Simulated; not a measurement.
CeN (rock salt, Fm-3m), the unnamed program at the PBEsol level (PAW), all energies at zero smearing, with the estimated change up to a 700 eV cutoff added, with one set of potentials and settings (totals compare only within such a set). Cell of 2 atoms (1 Ce, 1 N): -6866.432 eV.

| element | reference phase | E (eV/atom) |
|---|---|---|
| Ce | Fm-3m, 1 atoms in the cell | -6484.8501 |
| N | P2_13, 8 atoms in the cell | -378.4882 |

Formation energy per atom, worked out: (-6866.432 − 1×(-6484.8501) − 1×(-378.4882))/2 = -1.547 eV/atom (-149 kJ per mol of atoms), at 0 K, without zero-point energy or fitted corrections.

Measured, for comparison: ΔH_f (eV/atom) -1.69 [room temperature; 298 K; as given in Amanda Wang, Ryan Kingsbury, Matthew McDermott et al., Scientific Reports (2021), doi:10.1038/s41598-021-94550-5] against -1.55. The calculation is for a static lattice.

The workflow started from an entry of the Crystallography Open Database (COD). Whether it is the stable phase at ambient conditions was not checked. Symmetry was held in the PBEsol relaxation; whether a distortion lowers the energy is not shown. The workflow began spin-polarised and lost its moments. The cell computed holds one magnetic atom, so no antiferromagnetic order was within reach. The 4f shell is in the valence. No Hubbard U is applied. The references are the lowest solids computed at this level, not always the standard phases (solids in place of the gases). Spin–orbit coupling is left out wherever it is not named.

Potentials: the later of the program's two PAW sets.
